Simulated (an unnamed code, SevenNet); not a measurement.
## Wurtzite CdS: properties by level of theory

Reference values: lattice constant a 4.136 Å (measured, temperature not stated, no zero-point or thermal correction; as tabulated in Biswas et al. (2022), arXiv:2106.08875); lattice parameter c 6.714 Å (measured, temperature not stated, not corrected to a static lattice; as tabulated in Biswas et al. (2022), arXiv:2106.08875).

```tsv
level (code)	lattice constant a (Å)	lattice parameter c (Å)
SevenNet-0	(withheld)	6.863
PBEsol (unnamed code)	(withheld)	6.709
rVV10 (unnamed code)	4.198	6.850
r²SCAN (unnamed code)	4.164	6.766
PBE0 (unnamed code)	4.166	6.769
r²SCANh (unnamed code)	4.158	(withheld)
```

Question: Complete the blanks.

Answer: 
- SevenNet-0, lattice constant a (Å): 4.205
- PBEsol (unnamed code), lattice constant a (Å): 4.124
- r²SCANh (unnamed code), lattice parameter c (Å): 6.756

Differences from the reference values (errors of the level alone only where the reference is corrected to a static lattice):

```
level       lattice constant a (%)  lattice parameter c (%)
----------  ----------------------  -----------------------
SevenNet-0                   +1.67                    +2.22
PBEsol                       -0.29                    -0.07
rVV10                        +1.50                    +2.03
r²SCAN                       +0.68                    +0.77
PBE0                         +0.73                    +0.82
r²SCANh                      +0.53                    +0.63
```

Nearest: lattice constant a, not ranked (reference at room or unstated temperature); lattice parameter c, not ranked (reference at room or unstated temperature).

Machine-learned potentials (SevenNet-0) are trained on DFT data: a solid inside that data is no test of them.

The unnamed code's density-functional and Hartree–Fock values are scalar-relativistic unless marked +SOC, with PAW data made under PBE.

Differences are worked out from the printed values.

Static lattice: no zero-point or thermal effects.
